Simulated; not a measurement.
# SiPNH (sextet): one geometry, many settings

Aim: run SiPNH (sextet) at one geometry under a spread of methods and options, and see what each costs and gives.

Method: the settings change from run to run; program: unnamed code, Gaussian basis.

31 further runs of the same task are left out: 16 that didn't finish, 15 set aside as unsound or not needed.

### 1 The geometry

The geometry is a PBE0/def2-TZVP stationary point (not a proven minimum) of the parent state, kept for this charge and spin.

4 atoms, charge 0, spin multiplicity 6.

Atoms are counted from 1 here; the program's logs count them from 0.

Bond lengths: N1–Si2 1.684 Å, Si2–P3 2.147 Å, Si2–H4 1.486 Å. Angles: N1–Si2–P3 124.6°, N1–Si2–H4 115.7°, P3–Si2–H4 119.7°.

### 2 MP2 on ROHF/cc-pVDZ

Input file in.yaml:

```yaml
crystal:
  periodic: [false, false, false]
  atoms:
    - {symbol: N, position_ang: [0.000000, -0.653684, 1.908908]}
    - {symbol: Si, position_ang: [0.000000, 0.424943, 0.615445]}
    - {symbol: P, position_ang: [0.000000, -0.150432, -1.453120]}
    - {symbol: H, position_ang: [0.000000, 1.865832, 0.978241]}
basis:
  gaussian: {orbitals: cc-pVDZ}
magnetization: {spin_polarized: false, initial_magnetization: 5}
correlation: {method: mp2, electrons: valence}
```

Command:

```bash
> dft run in.yaml --threads 1 --pin off --events-out ev --progress --plain --max-ram 2393MiB
```

Log:

```text
Functional definition: HF
  name "HF"
  cite "Fock, Z. Phys. 61, 126 (1930) doi:10.1007/BF01340294"
  parent pbe
  exchange = exact_x
  correlation = 0
555 factors; integrals over basis functions are off by at most 1.0e-3 eV
mean field evaluation 1: about -18623.0159 eV, gradient 1.8e1 eV
mean field evaluation 2: about -18623.0224 eV, gradient 1.8e1 eV
mean field evaluation 4: about -18626.2867 eV, gradient 4.1e0 eV
mean field evaluation 8: about -18626.5747 eV, gradient 3.0e-1 eV
mean field evaluation 16: about -18622.5058 eV, gradient 4.3e0 eV
mean field evaluation 32: about -18624.2681 eV, gradient 5.4e-5 eV
mean field evaluation 64: about -18622.5058 eV, gradient 4.3e0 eV
mean field evaluation 96: about -18625.8504 eV, gradient 2.6e0 eV
mean field -18626.57988383 eV, -684.5141851816 hartree, gradient 2.3e-6 eV, S^2 8.750000; 11 other end points of the search recorded, 0 dependent functions left out
mean field evaluation 128: about -18626.9427 eV, gradient 6.0e-1 eV
11 core orbitals not correlated: weight in the atoms' cores, before any rotation towards them, 1.000 or more for the frozen orbitals, at most 0.000 for the correlated occupied ones
reference -18626.57988383 eV, -684.5141851816 hartree; 10, 5 occupied and 34, 39 virtual orbitals, 555 factors
second order -6.76065364 eV of doubles, -0.22475118 eV of singles
Total energy: -18633.56528865 eV, -684.7708940737 hartree
```

Wall time 26 s (1 thread of Intel Xeon at 2.50GHz, shared host).

### 3 BCCD(T) on ROHF/cc-pVDZ

Changes to in.yaml since step 2:

```diff
@@ -10,2 +10,5 @@
 magnetization: {spin_polarized: false, initial_magnetization: 5}
-correlation: {method: mp2, electrons: valence}
+hamiltonian: {pseudopotentials: {relativity: none}}
+correlation: {method: bccd_t, electrons: outside_noble_gas}
+accuracy: high
+scf: {lower_state_search: off}
```

Same command.

Log (excerpt; [...] marks lines left out):

```text
Functional definition: HF
  name "HF"
  cite "Fock, Z. Phys. 61, 126 (1930) doi:10.1007/BF01340294"
  parent pbe
[...]
1176 factors; integrals over basis functions are off by at most 3.5e-9 eV
[...]
mean field -18626.58001431 eV, -684.5141899764 hartree, gradient 1.8e-8 eV, S^2 8.750000; 0 other end points of the search recorded, 0 dependent functions left out
11 core orbitals not correlated: weight in the atoms' cores, before any rotation towards them, 1.000 or more for the frozen orbitals, at most 0.000 for the correlated occupied ones
reference -18626.58001431 eV, -684.5141899764 hartree; 10, 5 occupied and 34, 39 virtual orbitals, 1176 factors
second order -6.76066678 eV of doubles, -0.22475038 eV of singles
cycle   1  -7.96486781 eV  change   -9.7e-1 eV  update   7.6e-2
[...]
cycle  31  -8.29071260 eV  change   4.4e-10 eV  update   1.7e-9
perturbative correction -0.22846307 eV, -0.0083958629 hartree
Total energy: -18635.09918998 eV, -684.8272639077 hartree
Checks for a lower state left out: stability, starts, cluster_reference, orbital_swaps, neighbouring_geometries, increment
```

It took 18 s on 1 thread of Intel Xeon at 2.50GHz, shared host; peak memory 0.29 GiB.

From the report: correlation -8.5192 eV; largest double amplitude 0.04.

### 4 CCSD(T) on ROHF/cc-pVDZ

Input file in.yaml:

```yaml
crystal:
  periodic: [false, false, false]
  atoms:
    - {symbol: N, position_ang: [0.000000, -0.653684, 1.908908]}
    - {symbol: Si, position_ang: [0.000000, 0.424943, 0.615445]}
    - {symbol: P, position_ang: [0.000000, -0.150432, -1.453120]}
    - {symbol: H, position_ang: [0.000000, 1.865832, 0.978241]}
basis:
  gaussian: {orbitals: cc-pVDZ, point_charges: [{charge: -0.50, position_ang: [3.303, -0.831, -0.178]}]}
magnetization: {spin_polarized: false, initial_magnetization: 5}
hamiltonian: {pseudopotentials: {relativity: scalar}}
correlation: {method: ccsd_t, electrons: valence}
```

Same command.

Log (excerpt; [...] marks lines left out):

```text
Functional definition: HF
  name "HF"
  cite "Fock, Z. Phys. 61, 126 (1930) doi:10.1007/BF01340294"
  parent pbe
[...]
555 factors; integrals over basis functions are off by at most 1.0e-3 eV
[...]
mean field -18662.11550517 eV, -685.8200951786 hartree, gradient 2.3e-6 eV, S^2 8.750000; 8 other end points of the search recorded, 0 dependent functions left out
determinant -18662.11550517 eV, -685.8200951786 hartree, with singles and doubles -18670.38238903 eV, -686.1238975572 hartree
determinant -18660.51058050 eV, -685.7611152852 hartree, with singles and doubles -18669.02274499 eV, -686.0739315602 hartree
determinant -18659.64320881 eV, -685.7292399635 hartree, with singles and doubles -18668.30722001 eV, -686.0476365024 hartree
determinant -18659.60809370 eV, -685.7279495068 hartree, with singles and doubles -18668.30787501 eV, -686.0476605729 hartree
11 core orbitals not correlated: weight in the atoms' cores, before any rotation towards them, 1.000 or more for the frozen orbitals, at most 0.000 for the correlated occupied ones
reference -18662.11550517 eV, -685.8200951786 hartree; 10, 5 occupied and 34, 39 virtual orbitals, 555 factors
second order -6.73118985 eV of doubles, -0.21986522 eV of singles
cycle   1  -8.26759598 eV  change   -7.1e-4 eV  update   2.5e-3
[...]
cycle  11  -8.26932969 eV  change   -5.0e-6 eV  update   1.4e-5
perturbative correction -0.21842531 eV, -0.0080269820 hartree
Total energy: -18670.60326016 eV, -686.1320144216 hartree
Relativity: scalar
```

It took 29 s on 1 thread of Intel Xeon at 2.50GHz, shared host.

From the report: correlation -8.4878 eV; T1 0.027; largest double amplitude 0.04.

### 5 NEVPT4(SD)(5,6)/STO-3G

Input file in.yaml:

```yaml
crystal:
  periodic: [false, false, false]
  atoms:
    - {symbol: N, position_ang: [0.000000, -0.653684, 1.908908]}
    - {symbol: Si, position_ang: [0.000000, 0.424943, 0.615445]}
    - {symbol: P, position_ang: [0.000000, -0.150432, -1.453120]}
    - {symbol: H, position_ang: [0.000000, 1.865832, 0.978241]}
basis:
  gaussian: {orbitals: STO-3G}
magnetization: {spin_polarized: false, initial_magnetization: 5}
correlation: {method: fic_nevpt4_sd, electrons: valence, active_space: {window: {electrons: 5, orbitals: 6}, states: [{multiplicity: 6, weights: [1, 1]}]}}
scf: {lower_state_search: light}
```

Same command.

Log:

```text
Functional definition: HF
  name "HF"
  cite "Fock, Z. Phys. 61, 126 (1930) doi:10.1007/BF01340294"
  parent pbe
  exchange = exact_x
  correlation = 0
422 factors; integrals over basis functions are off by at most 2.7e-8 eV
mean field evaluation 1: about -18410.5974 eV, gradient 1.4e1 eV
mean field evaluation 2: about -18410.6300 eV, gradient 1.4e1 eV
mean field evaluation 4: about -18412.9820 eV, gradient 1.5e0 eV
mean field evaluation 8: about -18413.0067 eV, gradient 1.2e-3 eV
mean field evaluation 16: about -18412.9821 eV, gradient 1.1e0 eV
mean field -18413.00612237 eV, -676.6654942131 hartree, gradient 2.3e-6 eV, S^2 8.750000; 3 other end points of the search recorded, 0 dependent functions left out
reference -18413.00612237 eV, -676.6654942131 hartree; 21, 16 occupied and 3, 8 virtual orbitals, 422 factors
state -18412.97169269 eV, -676.6642289459 hartree
state -18408.55518727 eV, -676.5019253654 hartree
state -18412.97169269 eV, -676.6642289459 hartree; corrected -18414.79611471 eV, -676.7312752186 hartree
state -18408.55518727 eV, -676.5019253654 hartree; corrected -18411.03288427 eV, -676.5929790506 hartree
Total energy: -18412.91449949 eV, -676.6621271346 hartree
```

It took 3.9 s on 1 thread of Intel Xeon at 2.50GHz, shared host.

From the report: 3 determinants; active occupations (of the averaged states) 1.00, 1.00, 1.00, 1.00, 0.50, 0.50.

### 6 HF/cc-pVDZ

Input file in.yaml:

```yaml
crystal:
  periodic: [false, false, false]
  atoms:
    - {symbol: N, position_ang: [0.000000, -0.653684, 1.908908]}
    - {symbol: Si, position_ang: [0.000000, 0.424943, 0.615445]}
    - {symbol: P, position_ang: [0.000000, -0.150432, -1.453120]}
    - {symbol: H, position_ang: [0.000000, 1.865832, 0.978241]}
basis:
  gaussian: {orbitals: cc-pVDZ, fitting: {mean_field: def2-universal-jkfit}}
magnetization: {spin_polarized: false, initial_magnetization: 5}
hamiltonian: {xc: hf, pseudopotentials: {relativity: scalar}}
scf: {lower_state_search: full}
output: {orbitals: {seedname: orbitals}}
```

Same command.

Log (excerpt; [...] marks lines left out):

```text
Functional definition: HF
  name "HF"
  cite "Fock, Z. Phys. 61, 126 (1930) doi:10.1007/BF01340294"
  parent pbe
[...]
351 factors; integrals over basis functions are off by at most 3.6e-1 eV
[...]
mean field -18661.94088043 eV, -685.8136778378 hartree, gradient 3.2e-5 eV, S^2 8.750000; 8 other end points of the search recorded, 0 dependent functions left out
reference -18661.94088043 eV, -685.8136778378 hartree; 21, 16 occupied and 34, 39 virtual orbitals, 351 factors
Total energy: -18661.94088043 eV, -685.8136778378 hartree
Relativity: scalar
```

It took 28 s on 1 thread of Intel Xeon at 2.50GHz, shared host.

### 7 CCSD(T) on UHF/cc-pVDZ

Input file in.yaml:

```yaml
crystal:
  periodic: [false, false, false]
  atoms:
    - {symbol: N, position_ang: [0.000000, -0.653684, 1.908908]}
    - {symbol: Si, position_ang: [0.000000, 0.424943, 0.615445]}
    - {symbol: P, position_ang: [0.000000, -0.150432, -1.453120]}
    - {symbol: H, position_ang: [0.000000, 1.865832, 0.978241]}
basis:
  gaussian: {orbitals: cc-pVDZ}
magnetization: {spin_polarized: true, initial_magnetization: 5}
correlation: {method: ccsd_t, electrons: outside_noble_gas}
accuracy: high
```

Launched as before.

Log (excerpt; [...] marks lines left out):

```text
Functional definition: HF
  name "HF"
  cite "Fock, Z. Phys. 61, 126 (1930) doi:10.1007/BF01340294"
  parent pbe
[...]
1176 factors; integrals over basis functions are off by at most 3.5e-9 eV
[...]
mean field -18626.96226454 eV, -684.5282374134 hartree, gradient 3.2e-8 eV, S^2 8.794370; 12 other end points of the search recorded, 0 dependent functions left out
determinant -18626.96226454 eV, -684.5282374134 hartree, with singles and doubles -18634.88151187 eV, -684.8192643847 hartree
determinant -18625.45460486 eV, -684.4728319419 hartree, with singles and doubles -18633.63405228 eV, -684.7734210905 hartree
determinant -18625.05312591 eV, -684.4580778626 hartree, with singles and doubles -18633.00245253 eV, -684.7502102277 hartree
determinant -18624.63571252 eV, -684.4427382035 hartree, with singles and doubles -18632.99677402 eV, -684.7500015463 hartree
determinant -18624.41988250 eV, -684.4348065966 hartree, with singles and doubles -18632.77645304 eV, -684.7419048996 hartree
determinant -18624.36639650 eV, -684.4328410223 hartree, with singles and doubles -18632.33497142 eV, -684.7256807495 hartree
11 core orbitals not correlated: weight in the atoms' cores, before any rotation towards them, 1.000 or more for the frozen orbitals, at most 0.000 for the correlated occupied ones
reference -18626.96226454 eV, -684.5282374134 hartree; 10, 5 occupied and 34, 39 virtual orbitals, 1176 factors
second order -6.54034273 eV of doubles, -0.00000000 eV of singles
cycle   1  -7.91970770 eV  change   -4.6e-4 eV  update   1.8e-3
[...]
cycle  29  -7.92139192 eV  change   5.6e-10 eV  update  7.2e-10
perturbative correction -0.21439960 eV, -0.0078790399 hartree
Total energy: -18635.09805605 eV, -684.8272222369 hartree
```

Run time: 63 s. Hardware: 1 thread of Intel Xeon at 2.50GHz, shared host.

From the report: ⟨S²⟩ of the determinant 8.794 (pure sextet: 8.75); correlation -8.1358 eV; T1 0.022; largest double amplitude 0.04.

### 8 All runs side by side


```
                                                          level         correlated  functions  energy (eV)  from UCCSDT(Q) (meV)   time
                                            MP2 on ROHF/cc-pVDZ            valence         55  -18633.5653                1600.2   26 s
                                        BCCD(T) on ROHF/cc-pVDZ  outside noble gas         55  -18635.0992                         18 s
CCSD(T) on ROHF/cc-pVDZ (beside a point charge, relativity set)            valence         55  -18670.6033                         29 s
                NEVPT4(SD)(5,6)/STO-3G (mean of several states)            valence         24  -18412.9145                        3.9 s
                                    HF/cc-pVDZ (relativity set)                            55  -18661.9409                         28 s
                                         CCSD(T) on UHF/cc-pVDZ  outside noble gas         55  -18635.0981                  67.4   63 s
```

### 9 What came out

| quantity | value |
| --- | --- |
| runs | 6 |
| quickest | NEVPT4(SD)(5,6)/STO-3G (mean of several states), 3.9 s |
| slowest | CCSD(T) on UHF/cc-pVDZ, 63 s |

**Reading.** Total energies in different bases, with other cores or another treatment of relativity can't be set against each other. CCSD(T) on UHF/cc-pVDZ took 16 times as long as NEVPT4(SD)(5,6)/STO-3G (mean of several states); the jobs differ in more than the method. Among the correlated runs with a miss given, it spans +67 to +1600 meV.
